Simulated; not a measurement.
Problem. V (bcc (W type), space group No. 229) is relaxed with plane-wave PAW LDA. What lattice parameters of the conventional cell result?

Solution. a = 2.926 Å.

Measured, for comparison: a (Å) 3.021 [static lattice; 0 K; as given in Daniel Mejia-Rodriguez, S. B. Trickey, Physical review. B. (2018), arXiv:1807.09216] against 2.926. The calculation is for a static lattice.

Space group Im-3m (bcc (W type)). The cell was relaxed with LDA under the symmetry of its start. The workflow began spin-polarised and lost its moments.

Potentials: the earlier of the program's two PAW sets. The files were generated under PBE; for other functionals the program regenerates the frozen cores, and for LDA and PBEsol the local potential too.
